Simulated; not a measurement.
**B₂ (triplet): correlated methods under varied settings at distance B1–B2 = 1.432 Å**

What do other methods and options give for B₂ (triplet) at this geometry, and how long do they take?

Program: an electronic-structure code, Gaussian basis. Level of theory: the settings change from run to run. These are calculated values, not measurements.

16 further runs of the same task are left out: 8 that didn't finish, 8 set aside as unsound or not needed.

### Step 1. The system

The geometry derives from a PBE0/def2-TZVP stationary point (not a proven minimum). One bond is set to the value named and the two fragments are kept rigid.

2 atoms, charge 0, spin multiplicity 3.

Atoms are counted from 1 here; the program's logs count them from 0.

Bond lengths: B1–B2 1.432 Å.

### Step 2. MP2 on UHF/def2-mTZVP

Contents of in.yaml:

```yaml
crystal:
  periodic: [false, false, false]
  atoms:
    - {symbol: B, position_ang: [0.000000, 0.000000, 0.000000]}
    - {symbol: B, position_ang: [0.000000, 0.000000, 1.432000]}
basis:
  gaussian: {orbitals: def2-mTZVP, fitting: {mean_field: def2-universal-jkfit}}
magnetization: {spin_polarized: true, initial_magnetization: 2}
correlation: {method: mp2, electrons: valence}
output: {forces: true}
```

On the command line:

```bash
$ dft run in.yaml --threads 1 --pin off --events-out ev --progress --plain --max-ram 2393MiB
```

The log of the run:

```text
Functional definition: HF
  name "HF"
  cite "Fock, Z. Phys. 61, 126 (1930) doi:10.1007/BF01340294"
  parent pbe
  exchange = exact_x
  correlation = 0
150 factors; integrals over basis functions are off by at most 1.6e-1 eV
mean field evaluation 1: about -1334.8632 eV, gradient 5.6e0 eV
mean field evaluation 2: about -1335.1820 eV, gradient 2.1e0 eV
mean field evaluation 4: about -1335.2373 eV, gradient 1.4e-1 eV
mean field evaluation 8: about -1335.2380 eV, gradient 3.9e-3 eV
mean field evaluation 16: about -1335.6514 eV, gradient 2.6e0 eV
mean field evaluation 32: about -1334.7358 eV, gradient 5.6e0 eV
mean field evaluation 64: about -1335.2517 eV, gradient 8.5e-1 eV
mean field evaluation 96: about -1335.5276 eV, gradient 5.1e-1 eV
mean field evaluation 128: about -1337.2090 eV, gradient 1.5e0 eV
mean field evaluation 160: about -1335.5123 eV, gradient 1.4e-6 eV
mean field -1337.23549697 eV, -49.1424981028 hartree, gradient 2.6e-6 eV, S^2 2.938400; 21 other end points of the search recorded, 0 dependent functions left out
2 core orbitals not correlated: weight in the atoms' cores, before any rotation towards them, 1.000 or more for the frozen orbitals, at most 0.000 for the correlated occupied ones
reference -1337.23549697 eV, -49.1424981028 hartree; 4, 2 occupied and 32, 34 virtual orbitals, 150 factors
second order -2.12745404 eV of doubles, -0.00000000 eV of singles
the calculation of the forces begins
Total energy: -1339.36295101 eV, -49.2206805967 hartree
Atom 0 at     0.000000     0.000000     0.000000 Å, force    -0.000000     0.000000    -4.324059 eV/Å
Atom 1 at     0.000000     0.000000     1.432000 Å, force     0.000000    -0.000000     4.324059 eV/Å
Dipole moment:    -0.000000     0.000000    -0.046757 e Å
```

It took 0.73 s on 1 thread of Arm Neoverse V1, shared host.

From the report: ⟨S²⟩ of the determinant 2.938 (pure triplet: 2.00). The determinant is far from a pure spin state, so its energy mixes those of several spin states (harmless only where they are near-degenerate, as at dissociation).

### Step 3. CCSD/6-31G*

Contents of in.yaml:

```yaml
crystal:
  periodic: [false, false, false]
  atoms:
    - {symbol: B, position_ang: [0.000000, 0.000000, 0.000000]}
    - {symbol: B, position_ang: [0.000000, 0.000000, 1.432000]}
basis:
  gaussian: {orbitals: "6-31G*"}
magnetization: {spin_polarized: false, initial_magnetization: 2}
hamiltonian: {xc: {name: PBE0}}
correlation: {method: ccsd, electrons: valence}
output: {forces: true}
```

Same command.

The log of the run, shortened:

```text
Functional definition: PBE0
  name "PBE0"
  cite "Adamo & Barone, J. Chem. Phys. 110, 6158 (1999) doi:10.1063/1.478522"
  cite "Perdew, Burke & Ernzerhof, Phys. Rev. Lett. 77, 3865 (1996) doi:10.1103/PhysRevLett.77.3865"
  parent pbe
[...]
280 factors; integrals over basis functions are off by at most 1.3e-3 eV
[...]
mean field -1341.72261371 eV, -49.3073966017 hartree, gradient 4.6e-6 eV, S^2 2.000000; 4 other end points of the search recorded, 0 dependent functions left out
[...]
unrestricted determinant -1336.87062923 eV, -49.1290894608 hartree, S^2 2.9357
2 core orbitals not correlated: weight in the atoms' cores, before any rotation towards them, 1.000 or more for the frozen orbitals, at most 0.000 for the correlated occupied ones
reference -1334.58030028 eV, -49.0449214241 hartree; 4, 2 occupied and 24, 26 virtual orbitals, 280 factors
second order -4.33613007 eV of doubles, -0.15427943 eV of singles
cycle   1  -4.47362221 eV  change   -5.4e-1 eV  update   9.7e-2
[...]
cycle  16  -5.01383435 eV  change   -4.6e-7 eV  update   1.8e-7
WARN: the results are in doubt because among natural orbitals full CI differs from the method by -0.231 eV
[...]
Total energy: -1339.59413462 eV, -49.2291764379 hartree
Atom 0 at     0.000000     0.000000     0.000000 Å, force     0.000000    -0.000000    -5.795488 eV/Å
Atom 1 at     0.000000     0.000000     1.432000 Å, force    -0.000000     0.000000     5.795488 eV/Å
Dipole moment:     0.000000     0.000000     0.000000 e Å
In doubt: among natural orbitals full CI differs from the method by -0.231 eV
```

Wall time 1.9 s (1 thread of Arm Neoverse V1, shared host).

From the report: correlation -5.0138 eV; T1 0.022; largest double amplitude 0.37. The orbitals are Kohn-Sham ones, so correlation energy and T1 don't compare with those on Hartree-Fock orbitals. Mind the lines of doubt at the end of the log.

### Step 4. CCSD(T)/cc-pVDZ

Contents of in.yaml:

```yaml
crystal:
  periodic: [false, false, false]
  atoms:
    - {symbol: B, position_ang: [0.000000, 0.000000, 0.000000]}
    - {symbol: B, position_ang: [0.000000, 0.000000, 1.432000]}
basis:
  gaussian: {orbitals: cc-pVDZ}
magnetization: {spin_polarized: false, initial_magnetization: 2}
hamiltonian: {xc: {name: PBE0}}
correlation: {method: ccsd_t, electrons: valence}
output: {forces: true}
```

The command is unchanged.

The log of the run, shortened:

```text
Functional definition: PBE0
  name "PBE0"
  cite "Adamo & Barone, J. Chem. Phys. 110, 6158 (1999) doi:10.1063/1.478522"
  cite "Perdew, Burke & Ernzerhof, Phys. Rev. Lett. 77, 3865 (1996) doi:10.1103/PhysRevLett.77.3865"
  parent pbe
[...]
266 factors; integrals over basis functions are off by at most 1.2e-3 eV
[...]
mean field -1341.87753988 eV, -49.3130900332 hartree, gradient 6.4e-6 eV, S^2 2.000000; 4 other end points of the search recorded, 0 dependent functions left out
[...]
unrestricted determinant -1337.04462938 eV, -49.1354838482 hartree, S^2 2.9346
2 core orbitals not correlated: weight in the atoms' cores, before any rotation towards them, 1.000 or more for the frozen orbitals, at most 0.000 for the correlated occupied ones
reference -1334.84630893 eV, -49.0546970619 hartree; 4, 2 occupied and 22, 24 virtual orbitals, 266 factors
second order -4.17773131 eV of doubles, -0.15644092 eV of singles
cycle   1  -4.38926992 eV  change   -5.3e-1 eV  update   9.6e-2
[...]
cycle  16  -4.88497720 eV  change    2.2e-7 eV  update   1.5e-7
perturbative correction -0.40646885 eV, -0.0149374547 hartree
WARN: the results are in doubt because among natural orbitals full CI differs from the method by -0.083 eV
[...]
Total energy: -1340.13775498 eV, -49.2491541174 hartree
Atom 0 at     0.000000     0.000000     0.000000 Å, force    -0.000000     0.000000    -6.804821 eV/Å
Atom 1 at     0.000000     0.000000     1.432000 Å, force     0.000000     0.000000     6.804821 eV/Å
Dipole moment:     0.000000    -0.000000     0.000000 e Å
In doubt: among natural orbitals full CI differs from the method by -0.083 eV
```

It took 1.9 s on 1 thread of Arm Neoverse V1, shared host.

From the report: correlation -5.2914 eV; T1 0.021; largest double amplitude 0.36. The orbitals are Kohn-Sham ones, so correlation energy and T1 don't compare with those on Hartree-Fock orbitals. The program marks this result as in doubt; its last lines say why.

### Step 5. BCCD(T) on UHF/cc-pVDZ

Contents of in.yaml:

```yaml
crystal:
  periodic: [false, false, false]
  atoms:
    - {symbol: B, position_ang: [0.000000, 0.000000, 0.000000]}
    - {symbol: B, position_ang: [0.000000, 0.000000, 1.432000]}
basis:
  gaussian: {orbitals: cc-pVDZ}
magnetization: {spin_polarized: true, initial_magnetization: 2}
correlation: {method: bccd_t, electrons: valence, diis_vectors: 1}
scf: {lower_state_search: light}
```

Launched as before.

The log of the run, shortened:

```text
Functional definition: HF
  name "HF"
  cite "Fock, Z. Phys. 61, 126 (1930) doi:10.1007/BF01340294"
  parent pbe
[...]
266 factors; integrals over basis functions are off by at most 1.2e-3 eV
[...]
mean field -1337.04462938 eV, -49.1354838483 hartree, gradient 9.7e-7 eV, S^2 2.934635; 17 other end points of the search recorded, 0 dependent functions left out
determinant -1337.04462938 eV, -49.1354838483 hartree, with singles and doubles -1339.88289110 eV, -49.2397880425 hartree
determinant -1336.35143062 eV, -49.1100092637 hartree, with singles and doubles -1339.25206149 eV, -49.2166054821 hartree
determinant -1335.28724289 eV, -49.0709010859 hartree, with singles and doubles -1338.36864320 eV, -49.1841404588 hartree
determinant -1335.12998727 eV, -49.0651220486 hartree, with singles and doubles -1338.66540438 eV, -49.1950462311 hartree
determinant -1335.02426842 eV, -49.0612369524 hartree, with singles and doubles -1338.71396665 eV, -49.1968308613 hartree
determinant -1334.31345621 eV, -49.0351150857 hartree, with singles and doubles -1338.16671678 eV, -49.1767197996 hartree
2 core orbitals not correlated: weight in the atoms' cores, before any rotation towards them, 1.000 or more for the frozen orbitals, at most 0.000 for the correlated occupied ones
reference -1337.04462938 eV, -49.1354838483 hartree; 4, 2 occupied and 22, 24 virtual orbitals, 266 factors
second order -2.01050290 eV of doubles, -0.00000000 eV of singles
cycle   1  -2.83998610 eV  change   -1.7e-3 eV  update   1.5e-2
[...]
cycle  61  -2.85473139 eV  change   -2.0e-7 eV  update   5.3e-6
perturbative correction -0.20212340 eV, -0.0074278981 hartree
Total energy: -1340.10148417 eV, -49.2478211898 hartree
```

Wall time 2.1 s (1 thread of Arm Neoverse V1, shared host).

From the report: ⟨S²⟩ of the determinant 2.935 (pure triplet: 2.00); correlation -3.0569 eV; largest double amplitude 0.14. The determinant is far from a pure spin state, so its energy mixes those of several spin states (harmless only where they are near-degenerate, as at dissociation).

### Step 6. CCSDT(Q)/B on UHF/cc-pVDZ

Edit in.yaml of step 5 so:

```diff
@@ -8,3 +8,4 @@
 magnetization: {spin_polarized: true, initial_magnetization: 2}
-correlation: {method: bccd_t, electrons: valence, diis_vectors: 1}
-scf: {lower_state_search: light}
+correlation: {method: ccsdt_q_b, electrons: outside_noble_gas}
+scf: {lower_state_search: off}
+output: {forces: true}
```

The command is unchanged.

The log of the run, shortened:

```text
Functional definition: HF
  name "HF"
  cite "Fock, Z. Phys. 61, 126 (1930) doi:10.1007/BF01340294"
  parent pbe
[...]
488 factors; integrals over basis functions are off by at most 1.3e-7 eV
[...]
mean field -1337.04463904 eV, -49.1354842031 hartree, gradient 7.6e-6 eV, S^2 2.934635; 2 other end points of the search recorded, 0 dependent functions left out
2 core orbitals not correlated: weight in the atoms' cores, before any rotation towards them, 1.000 or more for the frozen orbitals, at most 0.000 for the correlated occupied ones
reference -1337.04463904 eV, -49.1354842031 hartree; 4, 2 occupied and 22, 24 virtual orbitals, 488 factors
second order -2.01050441 eV of doubles, -0.00000000 eV of singles
cycle   1  -2.44111384 eV  change   -4.3e-1 eV  update   7.3e-2
[...]
cycle  41  -3.19116944 eV  change   -2.1e-8 eV  update   7.8e-8
perturbative correction -0.02882227 eV, -0.0010591989 hartree
[...]
Total energy: -1340.26463075 eV, -49.2538167159 hartree
Atom 0 at     0.000000     0.000000     0.000000 Å, force    -0.000000     0.000000    -5.131699 eV/Å
Atom 1 at     0.000000     0.000000     1.432000 Å, force     0.000000    -0.000000     5.131699 eV/Å
Dipole moment:    -0.000000     0.000000     0.002474 e Å
Checks for a lower state left out: starts, cluster_reference, orbital_swaps, neighbouring_geometries, increment
```

Wall time 23 s (1 thread of Arm Neoverse V1, shared host); peak memory 0.25 GiB.

From the report: ⟨S²⟩ of the determinant 2.935 (pure triplet: 2.00); correlation -3.2200 eV; T1 0.047; largest double amplitude 0.41. The determinant is far from a pure spin state, so its energy mixes those of several spin states (harmless only where they are near-degenerate, as at dissociation).

### Step 7. All runs side by side

Where basis and cores are those of an earlier FCI/cc-pVDZ run (-1340.2468 eV), and the state is the same kind, the miss against it is given. † marks a result that the program doubts.

```csv
level,correlated,functions,energy (eV),from FCI (meV),time
MP2 on UHF/def2-mTZVP,valence,38,-1339.3630,,0.73 s
CCSD/6-31G* (on PBE0 orbitals) †,valence,30,-1339.5941,,1.9 s
CCSD(T)/cc-pVDZ (on PBE0 orbitals) †,valence,28,-1340.1378,109.1,1.9 s
BCCD(T) on UHF/cc-pVDZ,valence,28,-1340.1015,145.4,2.1 s
CCSDT(Q)/B on UHF/cc-pVDZ,outside noble gas,28,-1340.2646,-17.8,23 s
```

### Step 8. Outcome

| quantity | value |
| --- | --- |
| runs | 5 |
| quickest | MP2 on UHF/def2-mTZVP, 0.73 s |
| slowest | CCSDT(Q)/B on UHF/cc-pVDZ, 23 s |

What this shows: Total energies in different bases, with other cores or another treatment of relativity can't be set against each other. CCSDT(Q)/B on UHF/cc-pVDZ took 31 times as long as MP2 on UHF/def2-mTZVP; the jobs differ in more than the method. Among the correlated runs with a miss given, it spans -18 to +145 meV. Cores frozen from Kohn-Sham orbitals shift the total energy.
